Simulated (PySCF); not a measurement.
# CS2 (carbon disulfide): MP2/STO-3G

What is the energy change on altering one bond length of CS2 (carbon disulfide) at MP2/STO-3G? The job is set up through a Python script.

The results are computed with PySCF 2.14.0.

8 further runs of the same task are left out: 1 that didn't finish, 7 set aside as unsound or not needed.

**Experimental background.**

Electron diffraction from laser-aligned molecules in a helium-seeded jet, at a rotational temperature near 30 K, gives a C–S distance of $1.53 \pm 0.03$ Å and an S–S distance of $3.11 \pm 0.03$ Å, consistent with the electronic ground state [1]. Twice the first equals the second within the errors, as a linear molecule requires.

Infrared spectroscopy places the antisymmetric stretch of $^{13}\mathrm{CS_2}$, formed in an irradiated ice of $^{13}\mathrm{C}^{18}\mathrm{O}$ and $\mathrm{CS_2}$ at 7 K, at $1468\ \mathrm{cm^{-1}}$ [2]. The heavier carbon alone lowers this mode by roughly $50\ \mathrm{cm^{-1}}$.

Ultraviolet absorption of jet-cooled vapour, quoted from earlier work, gives $392\ \mathrm{cm^{-1}}$ for the symmetric stretch and $426\ \mathrm{cm^{-1}}$ for the bend of the bent excited state $^1B_2(^1\Sigma_u^+)$ [3]. Quantum beats in time-resolved photoelectron imaging give level spacings of $386 \pm 17$ and $424 \pm 17\ \mathrm{cm^{-1}}$ for the same modes [3], in agreement with absorption. An earlier two-photon study put the antisymmetric stretch of this state at $1567\ \mathrm{cm^{-1}}$ [3]. This value needs caution: the same band was not observed in one-photon absorption, and it exceeds the ground-state value although excitation weakens the bonds.

Hard X-ray photoelectron spectroscopy of the gas reaches states with two 1s holes on one atom and an electron promoted to an empty orbital. Relative to the neutral ground state, a peak at about $639.0 \pm 0.7$ eV is essentially C $1s^{-2}(7\sigma_g^*)$, and one at about $5148.0 \pm 0.7$ eV is assigned to S $1s^{-2}(5\pi^*)$, though it may comprise two states [4]. For the sulphur state, relativity raises the energy by far more than the quoted uncertainty.

Sources

[1] "Imaging of Alignment, Deformation and Dissociation of CS2 Molecules using Ultrafast Electron Diffraction" (2014, arXiv:1410.6429)
[2] "Ice origins of OCS and chemistry of CS2-bearing ice mantles" (2024, arXiv:2410.07736)
[3] "Excited-State Dynamics of CS2 Studied by Photoelectron Imaging with a Time Resolution of 22 fs" (2011, doi:10.1002/asia.201100458)
[4] "Cationic double K-hole pre-edge states of CS2 and SF6" (2017, doi:10.1038/s41598-017-13607-6)

The runs below aren't set against these values.

## (1) The system as given

CS2 has 3 atoms, charge 0, and is taken as a singlet. As SMILES, `S=C=S`. The shape is that of a PBE0-D4/def2-TZVP optimisation.

Bond lengths: S1–C2 1.548 Å, C2–S3 1.548 Å. Angles: S1–C2–S3 180.0°.

## (2) A single-point energy at MP2/STO-3G

Contents of job.py:

```python
from pyscf import gto, mp

mol = gto.M(
    atom='''
S      1.357000    -0.156000     0.729100
C      0.000000     0.000000     0.000000
S     -1.357000     0.156000    -0.729100
''',
    spin=0,
    verbose=4,
    basis='sto-3g',
    max_memory=1860,
    charge=0,
)

hf = mol.RHF()
hf.conv_tol = 1e-10
hf.kernel()
if not hf.converged:
    hf = hf.newton().run(hf.mo_coeff, hf.mo_occ)

pt = mp.MP2(hf, frozen=11).run()
e_tot = pt.e_tot
print('E = %.10f Eh' % e_tot)
```

Launch:

```sh
OMP_NUM_THREADS=1 python job.py
```

What it wrote:

```text
PySCF version 2.14.0

[INPUT] num. atoms = 3
[INPUT] num. electrons = 38
[INPUT] charge = 0
[INPUT] spin (= nelec alpha-beta = 2S) = 0
[INPUT] symmetry False subgroup None
[INPUT] Mole.unit = angstrom
[INPUT] Symbol           X                Y                Z      unit          X                Y                Z       unit  Magmom
[INPUT]  1 S      1.357000000000  -0.156000000000   0.729100000000 AA    2.564358351035  -0.294797275432   1.377799317420 Bohr   0.0
[INPUT]  2 C      0.000000000000   0.000000000000   0.000000000000 AA    0.000000000000   0.000000000000   0.000000000000 Bohr   0.0
[INPUT]  3 S     -1.357000000000   0.156000000000  -0.729100000000 AA   -2.564358351035   0.294797275432  -1.377799317420 Bohr   0.0

nuclear repulsion = 109.366273437988
number of shells = 13
number of NR pGTOs = 69
number of NR cGTOs = 23
basis = sto-3g
ecp = {}

******** <class 'pyscf.scf.hf.RHF'> ********
method = RHF
initial guess = minao
damping factor = 0
level_shift factor = 0
DIIS = <class 'pyscf.scf.diis.CDIIS'>
diis_start_cycle = 1
diis_space = 8
diis_damp = 0
SCF conv_tol = 1e-10
SCF conv_tol_grad = None
SCF max_cycles = 50
direct_scf = True
direct_scf_tol = 1e-13
Set gradient conv threshold to 1e-05
Initial guess from minao.
init E= -823.779317682403
  HOMO = -0.260438681755654  LUMO = 0.104678402485518  gap/eV = 9.93534
cycle= 1 E= -823.625692377352  delta_E= 0.154  |g|= 0.56  |ddm|= 2.87
  HOMO = -0.231544376083222  LUMO = 0.159161896037045  gap/eV = 10.63166
cycle= 2 E= -823.656312798148  delta_E= -0.0306  |g|= 0.464  |ddm|= 1.28
  HOMO = -0.232432739649021  LUMO = 0.241269356910813  gap/eV = 12.89009
cycle= 3 E= -823.72311593981  delta_E= -0.0668  |g|= 0.0213  |ddm|= 0.609
  HOMO = -0.232988390145986  LUMO = 0.244527159671887  gap/eV = 12.99386
cycle= 4 E= -823.723306301655  delta_E= -0.00019  |g|= 0.00224  |ddm|= 0.0493
  HOMO = -0.232949249531262  LUMO = 0.243333694953788  gap/eV = 12.96032
cycle= 5 E= -823.723308044548  delta_E= -1.74e-06  |g|= 0.000628  |ddm|= 0.00352
  HOMO = -0.232993176786061  LUMO = 0.243329932100677  gap/eV = 12.96141
cycle= 6 E= -823.723308276389  delta_E= -2.32e-07  |g|= 3.61e-05  |ddm|= 0.0021
  HOMO = -0.232993697244288  LUMO = 0.243314830436906  gap/eV = 12.96102
cycle= 7 E= -823.723308277071  delta_E= -6.82e-10  |g|= 9.01e-07  |ddm|= 0.000126
  HOMO = -0.232993637833334  LUMO = 0.243315473291829  gap/eV = 12.96103
cycle= 8 E= -823.723308277069  delta_E= 1.93e-12  |g|= 8.12e-08  |ddm|= 2.17e-06
  HOMO = -0.232993632581013  LUMO = 0.243315482084148  gap/eV = 12.96103
Extra cycle  E= -823.723308277068  delta_E= 6.82e-13  |g|= 6.06e-08  |ddm|= 1.56e-07
converged SCF energy = -823.723308277068

******** <class 'pyscf.mp.mp2.RMP2'> ********
nocc = 8, nmo = 12
frozen orbitals 11
E(RMP2) = -823.89300334543  E_corr = -0.169695068361982
E(SCS-RMP2) = -823.886135318631  E_corr = -0.162827041562674
E_corr(same-spin) = -0.0470850466981201
E_corr(oppo-spin) = -0.122610021663861
E = -823.8930033454 Eh
```

Wall time 0.91 s (1 thread of Arm Neoverse V1, shared host); peak memory 0.12 GiB.

## (3) The distorted shape, same level

Contents of input.py:

```python
from pyscf import gto, mp

mol = gto.M(
    atom=[
    ('S', (2.442582, -0.280798, 1.312370)),
    ('C', (1.085582, -0.124798, 0.583270)),
    ('S', (-1.357000, 0.156000, -0.729100)),
],
    basis='sto-3g',
    max_memory=1860,
    verbose=3,
)

mf = mol.RHF()
mf.conv_tol = 1e-10
mf.kernel()
if not mf.converged:
    mf = mf.newton().run(mf.mo_coeff, mf.mo_occ)

pt = mp.MP2(mf, frozen=11).run()
energy = pt.e_tot
print(f'total energy: {energy:.8f} hartree')
```

Launch:

```sh
OMP_NUM_THREADS=1 python input.py
```

What it wrote:

```text
converged SCF energy = -823.518387775409
E(RMP2) = -823.658023476355  E_corr = -0.139635700946787
E(SCS-RMP2) = -823.655938104128  E_corr = -0.137550328718961
total energy: -823.65802348 hartree
```

Run time: 0.87 s. Hardware: 1 thread of Arm Neoverse V1, shared host; peak memory 0.12 GiB.

## (4) What came out

At MP2/STO-3G, 11 core orbitals frozen:

| quantity | value |
| --- | --- |
| first shape: total energy | -823.89300 Eh |
| first shape: dipole moment (Hartree–Fock density) | 0.00 D |
| first shape: HOMO energy (Hartree–Fock orbitals) | -6.34 eV |
| first shape: LUMO energy (Hartree–Fock orbitals) | 6.62 eV |
| first shape: HOMO–LUMO gap (Hartree–Fock orbitals) | 12.96 eV |
| first shape: correlation energy (11 core orbitals frozen) | -169.7 mEh |
| distorted shape: total energy | -823.65802 Eh |
| distorted shape: dipole moment (Hartree–Fock density) | 1.87 D |
| distorted shape: HOMO energy (Hartree–Fock orbitals) | -5.66 eV |
| distorted shape: LUMO energy (Hartree–Fock orbitals) | 5.50 eV |
| distorted shape: HOMO–LUMO gap (Hartree–Fock orbitals) | 11.16 eV |
| distorted shape: correlation energy (11 core orbitals frozen) | -139.6 mEh |
| energy change with the C2–S3 bond stretched from 1.548 to 2.787 Å | 6.394 eV |

**Reading.** With the C2–S3 bond stretched from 1.548 to 2.787 Å the energy rises by 6.39 eV (147 kcal/mol). The first shape isn't relaxed at this level, so the change isn't measured from a minimum. A restricted reference can't describe the breaking bond well at this length. The minimal basis adds a large error of its own. Mulliken charges (distorted shape) of the mean-field density run from -0.11 on C2 to +0.15 on S1; they depend strongly on the basis.
